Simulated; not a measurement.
# AlBH₂ (singlet): the correlation ladder at distance B1–H3 = 0.987 Å, cc-pVDZ

How much of the correlation energy of AlBH₂ (singlet) does each wave-function method recover here?

Method: cc-pVDZ, core rule «outside noble gas», up to 6 orbitals frozen; program: unnamed code, Gaussian basis.

The runs, in order: UHF; CCSD(T) on RHF; CCSD(T) on UHF; BCCD(T) on RHF; CISD; CCSDT(Q) on RHF; CCSDT(Q) on UHF; CASSCF and MRCISD+Q, 2 electrons in 2 orbitals; CASSCF and NEVPT2, 2 electrons in 2 orbitals; CASSCF and MRCISD+Q, 8 electrons in 10 orbitals; CASSCF and NEVPT2, 8 electrons in 10 orbitals.

12 further runs of the same task are left out: 7 that didn't finish, 5 set aside as unsound or not needed.

## 1. The geometry

The geometry derives from a PBE0/def2-TZVP stationary point (not a proven minimum). One bond is set to the value named and the two fragments are kept rigid.

4 atoms, charge 0, spin multiplicity 1.

Atoms are counted from 1 here; the program's logs count them from 0.

Bond lengths: B1–Al2 2.240 Å, B1–H3 0.987 Å, B1–H4 1.206 Å. Angles: Al2–B1–H3 123.6°, Al2–B1–H4 123.6°, H3–B1–H4 112.9°.

In the tables R marks a restricted determinant and U an unrestricted one; 'valence' is the active space of 8 electrons in 10 orbitals; 'pair' is the active space of 2 electrons in 2 orbitals; energies count from the table's Hartree-Fock row.

## 2. UHF

Contents of in.yaml:

```yaml
crystal:
  periodic: [false, false, false]
  atoms:
    - {symbol: B, position_ang: [0.000000, 0.004620, 1.487850]}
    - {symbol: Al, position_ang: [0.000000, 0.004620, -0.752601]}
    - {symbol: H, position_ang: [0.000000, 0.827118, 2.033439]}
    - {symbol: H, position_ang: [0.000000, -1.000360, 2.154486]}
basis:
  gaussian: {orbitals: cc-pVDZ}
magnetization: {spin_polarized: true, initial_magnetization: 0}
hamiltonian: {xc: hf}
output: {orbitals: {seedname: orbitals}}
```

Started as:

```sh
$ dft run in.yaml --threads 1 --pin off --events-out ev --progress --plain --max-ram 2393MiB
```

The program printed:

```text
Functional definition: HF
  name "HF"
  cite "Fock, Z. Phys. 61, 126 (1930) doi:10.1007/BF01340294"
  parent pbe
  exchange = exact_x
  correlation = 0
399 factors; integrals over basis functions are off by at most 1.1e-3 eV
mean field evaluation 1: about -7282.2872 eV, gradient 8.3e0 eV
mean field evaluation 2: about -7282.3092 eV, gradient 8.3e0 eV
mean field evaluation 4: about -7283.0955 eV, gradient 6.5e-1 eV
mean field evaluation 8: about -7283.1038 eV, gradient 8.4e-4 eV
mean field evaluation 16: about -7283.1272 eV, gradient 3.2e-1 eV
mean field evaluation 32: about -7281.8485 eV, gradient 5.9e0 eV
mean field evaluation 64: about -7283.2594 eV, gradient 2.9e-1 eV
mean field evaluation 96: about -7282.3882 eV, gradient 4.2e0 eV
mean field evaluation 128: about -7283.2902 eV, gradient 3.3e-1 eV
mean field evaluation 160: about -7282.5632 eV, gradient 3.8e-1 eV
mean field -7283.29832993 eV, -267.6562768279 hartree, gradient 2.1e-5 eV, S^2 0.670572; 7 other end points of the search recorded, 0 dependent functions left out
reference -7283.29832993 eV, -267.6562768279 hartree; 10, 10 occupied and 32, 32 virtual orbitals, 399 factors
Total energy: -7283.29832993 eV, -267.6562768279 hartree
```

Wall time 0.81 s (1 thread of Arm Neoverse V1, shared host).

From the report: ⟨S²⟩ of the determinant 0.671 (pure singlet: 0.00). The determinant is far from a pure spin state, so its energy mixes those of several spin states (harmless only where they are near-degenerate, as at dissociation).

The unrestricted solution breaks the spin symmetry, so the restricted determinant is unstable here.

## 3. CCSD(T) on RHF

in.yaml: that of step 2 with these lines changed.

```diff
@@ -9,4 +9,4 @@
   gaussian: {orbitals: cc-pVDZ}
-magnetization: {spin_polarized: true, initial_magnetization: 0}
-hamiltonian: {xc: hf}
-output: {orbitals: {seedname: orbitals}}
+magnetization: {spin_polarized: false}
+correlation: {method: ccsd_t, electrons: outside_noble_gas}
+output: {forces: true}
```

The command is unchanged.

The program printed, shortened:

```text
Functional definition: HF
  name "HF"
  cite "Fock, Z. Phys. 61, 126 (1930) doi:10.1007/BF01340294"
  parent pbe
[...]
399 factors; integrals over basis functions are off by at most 1.1e-3 eV
[...]
mean field -7283.10377056 eV, -267.6491269030 hartree, gradient 2.6e-6 eV, S^2 0.000000; 4 other end points of the search recorded, 0 dependent functions left out; unrestricted orbitals would lower it
determinant -7283.10377056 eV, -267.6491269030 hartree, with singles and doubles -7287.49107404 eV, -267.8103573319 hartree
determinant -7279.62425218 eV, -267.5212569612 hartree, with singles and doubles -7284.65401263 eV, -267.7060972484 hartree
6 core orbitals not correlated: weight in the atoms' cores, before any rotation towards them, 1.000 or more for the frozen orbitals, at most 0.000 for the correlated occupied ones
reference -7283.10377056 eV, -267.6491269030 hartree; 4, 4 occupied and 32, 32 virtual orbitals, 399 factors
second order -3.37021792 eV of doubles, -0.00000000 eV of singles
cycle   1  -4.38732973 eV  change   -2.6e-5 eV  update   1.2e-3
[...]
cycle   8  -4.38766180 eV  change    8.8e-9 eV  update   1.3e-6
perturbative correction -0.09400950 eV, -0.0034547853 hartree
[...]
Total energy: -7287.58544185 eV, -267.8138252853 hartree
Atom 0 at     0.000000     0.004620     1.487850 Å, force     0.000000    -7.699676    -5.258706 eV/Å
Atom 1 at     0.000000     0.004620    -0.752601 Å, force    -0.000000    -0.048187    -0.143572 eV/Å
Atom 2 at     0.000000     0.827118     2.033439 Å, force    -0.000000     8.153495     5.316173 eV/Å
Atom 3 at     0.000000    -1.000360     2.154486 Å, force     0.000000    -0.405632     0.086104 eV/Å
Dipole moment:    -0.000000     0.046028     0.104218 e Å
```

Run time: 1 s. Hardware: 1 thread of Arm Neoverse V1, shared host.

From the report: correlation -4.4817 eV; T1 0.012; largest double amplitude 0.09.

## 4. CCSD(T) on UHF

in.yaml: that of step 3 with these lines changed.

```diff
@@ -9,3 +9,3 @@
   gaussian: {orbitals: cc-pVDZ}
-magnetization: {spin_polarized: false}
+magnetization: {spin_polarized: true, initial_magnetization: 0}
 correlation: {method: ccsd_t, electrons: outside_noble_gas}
```

Launched as before.

The program printed, shortened:

```text
Functional definition: HF
  name "HF"
  cite "Fock, Z. Phys. 61, 126 (1930) doi:10.1007/BF01340294"
  parent pbe
[...]
399 factors; integrals over basis functions are off by at most 1.1e-3 eV
[...]
mean field -7283.29832993 eV, -267.6562768279 hartree, gradient 4.4e-6 eV, S^2 0.670573; 19 other end points of the search recorded, 0 dependent functions left out
determinant -7283.29832993 eV, -267.6562768279 hartree, with singles and doubles -7287.40636649 eV, -267.8072443869 hartree
determinant -7282.57963188 eV, -267.6298651619 hartree, with singles and doubles -7286.65483974 eV, -267.7796262886 hartree
determinant -7281.64973080 eV, -267.5956919274 hartree, with singles and doubles -7285.58845195 eV, -267.7404372598 hartree
determinant -7280.53911705 eV, -267.5548776250 hartree, with singles and doubles -7284.32224725 eV, -267.6939050956 hartree
[...]
6 core orbitals not correlated: weight in the atoms' cores, before any rotation towards them, 1.000 or more for the frozen orbitals, at most 0.000 for the correlated occupied ones
reference -7283.29832993 eV, -267.6562768279 hartree; 4, 4 occupied and 32, 32 virtual orbitals, 399 factors
second order -3.05526876 eV of doubles, -0.00000000 eV of singles
cycle   1  -4.11201168 eV  change   -4.0e-3 eV  update   1.3e-2
[...]
cycle  17  -4.17542047 eV  change   -5.9e-8 eV  update   1.7e-7
perturbative correction -0.09790784 eV, -0.0035980468 hartree
[...]
Total energy: -7287.57165824 eV, -267.8133187469 hartree
Atom 0 at     0.000000     0.004620     1.487850 Å, force     0.000000    -7.697099    -5.249718 eV/Å
Atom 1 at     0.000000     0.004620    -0.752601 Å, force    -0.000000    -0.048270    -0.179823 eV/Å
Atom 2 at     0.000000     0.827118     2.033439 Å, force     0.000000     8.146422     5.330826 eV/Å
Atom 3 at     0.000000    -1.000360     2.154486 Å, force    -0.000000    -0.401053     0.098715 eV/Å
Dipole moment:     0.000000     0.046152     0.119583 e Å
```

It took 4.3 s on 1 thread of Arm Neoverse V1, shared host.

From the report: ⟨S²⟩ of the determinant 0.671 (pure singlet: 0.00); correlation -4.2733 eV; T1 0.118; largest double amplitude 0.10. The determinant is far from a pure spin state, so its energy mixes those of several spin states (harmless only where they are near-degenerate, as at dissociation).

## 5. BCCD(T) on RHF

in.yaml: that of step 4 with these lines changed.

```diff
@@ -9,4 +9,3 @@
   gaussian: {orbitals: cc-pVDZ}
-magnetization: {spin_polarized: true, initial_magnetization: 0}
-correlation: {method: ccsd_t, electrons: outside_noble_gas}
-output: {forces: true}
+magnetization: {spin_polarized: false}
+correlation: {method: bccd_t, electrons: outside_noble_gas}
```

The command is unchanged.

The program printed, shortened:

```text
Functional definition: HF
  name "HF"
  cite "Fock, Z. Phys. 61, 126 (1930) doi:10.1007/BF01340294"
  parent pbe
[...]
399 factors; integrals over basis functions are off by at most 1.1e-3 eV
[...]
mean field -7283.10377056 eV, -267.6491269030 hartree, gradient 2.6e-6 eV, S^2 0.000000; 4 other end points of the search recorded, 0 dependent functions left out; unrestricted orbitals would lower it
determinant -7283.10377056 eV, -267.6491269030 hartree, with singles and doubles -7287.49107404 eV, -267.8103573319 hartree
determinant -7279.62425218 eV, -267.5212569612 hartree, with singles and doubles -7284.65401263 eV, -267.7060972484 hartree
6 core orbitals not correlated: weight in the atoms' cores, before any rotation towards them, 1.000 or more for the frozen orbitals, at most 0.000 for the correlated occupied ones
reference -7283.10377056 eV, -267.6491269030 hartree; 4, 4 occupied and 32, 32 virtual orbitals, 399 factors
second order -3.37021792 eV of doubles, -0.00000000 eV of singles
cycle   1  -4.38583192 eV  change    1.5e-3 eV  update   2.7e-3
[...]
cycle   8  -4.38531953 eV  change   -7.3e-6 eV  update   3.9e-6
perturbative correction -0.09648484 eV, -0.0035457525 hartree
Total energy: -7287.58557493 eV, -267.8138301758 hartree
```

Run time: 0.72 s. Hardware: 1 thread of Arm Neoverse V1, shared host.

From the report: correlation -4.4818 eV; largest double amplitude 0.09.

## 6. CISD

in.yaml: that of step 5 with these lines changed.

```diff
@@ -9,3 +9,2 @@
   gaussian: {orbitals: cc-pVDZ}
-magnetization: {spin_polarized: false}
-correlation: {method: bccd_t, electrons: outside_noble_gas}
+correlation: {active_space: {ras: {orbitals: [4, 0, 32], electrons: 8, max_holes: 2, max_particles: 2}, fixed_orbitals: true}}
```

Same command.

The program printed:

```text
Functional definition: HF
  name "HF"
  cite "Fock, Z. Phys. 61, 126 (1930) doi:10.1007/BF01340294"
  parent pbe
  exchange = exact_x
  correlation = 0
399 factors; integrals over basis functions are off by at most 1.1e-3 eV
mean field evaluation 1: about -7282.3093 eV, gradient 1.2e1 eV
mean field evaluation 2: about -7282.3094 eV, gradient 1.2e1 eV
mean field evaluation 4: about -7283.0963 eV, gradient 9.2e-1 eV
mean field evaluation 8: about -7283.1038 eV, gradient 3.7e-4 eV
mean field evaluation 16: about -7279.6260 eV, gradient 1.3e-2 eV
mean field evaluation 32: about -7279.6242 eV, gradient 2.5e-2 eV
mean field -7283.10377056 eV, -267.6491269030 hartree, gradient 2.6e-6 eV, S^2 0.000000; 4 other end points of the search recorded, 0 dependent functions left out
reference -7283.10377056 eV, -267.6491269030 hartree; 10, 10 occupied and 32, 32 virtual orbitals, 399 factors
state -7287.16666786 eV, -267.7984356250 hartree
Total energy: -7287.16666786 eV, -267.7984356250 hartree
```

Run time: 0.72 s. Hardware: 1 thread of Arm Neoverse V1, shared host.

From the report: 12,833 determinants.

## 7. CCSDT(Q) on RHF

in.yaml: that of step 6 with these lines changed.

```diff
@@ -9,2 +9,3 @@
   gaussian: {orbitals: cc-pVDZ}
-correlation: {active_space: {ras: {orbitals: [4, 0, 32], electrons: 8, max_holes: 2, max_particles: 2}, fixed_orbitals: true}}
+magnetization: {spin_polarized: false}
+correlation: {method: ccsdt_q, electrons: outside_noble_gas}
```

Launched as before.

The program printed, shortened:

```text
Functional definition: HF
  name "HF"
  cite "Fock, Z. Phys. 61, 126 (1930) doi:10.1007/BF01340294"
  parent pbe
[...]
773 factors; integrals over basis functions are off by at most 2.1e-7 eV
[...]
mean field -7283.10378045 eV, -267.6491272665 hartree, gradient 3.2e-6 eV, S^2 0.000000; 4 other end points of the search recorded, 0 dependent functions left out; unrestricted orbitals would lower it
determinant -7283.10378045 eV, -267.6491272665 hartree, with singles and doubles -7287.49108751 eV, -267.8103578272 hartree
determinant -7279.62426494 eV, -267.5212574301 hartree, with singles and doubles -7284.65401533 eV, -267.7060973474 hartree
6 core orbitals not correlated: weight in the atoms' cores, before any rotation towards them, 1.000 or more for the frozen orbitals, at most 0.000 for the correlated occupied ones
reference -7283.10378045 eV, -267.6491272665 hartree; 4, 4 occupied and 32, 32 virtual orbitals, 773 factors
second order -3.37025195 eV of doubles, -0.00000000 eV of singles
cycle   1  -4.07006103 eV  change   -7.0e-1 eV  update   8.2e-2
[...]
cycle  18  -4.50474129 eV  change    4.0e-7 eV  update   6.1e-7
perturbative correction -0.00504937 eV, -0.0001855609 hartree
Total energy: -7287.61357111 eV, -267.8148590165 hartree
```

Run time: 3.1 s. Hardware: 1 thread of Arm Neoverse V1, shared host.

From the report: correlation -4.5098 eV; T1 0.013; largest double amplitude 0.11.

(Part 1 of 2 ends here.)
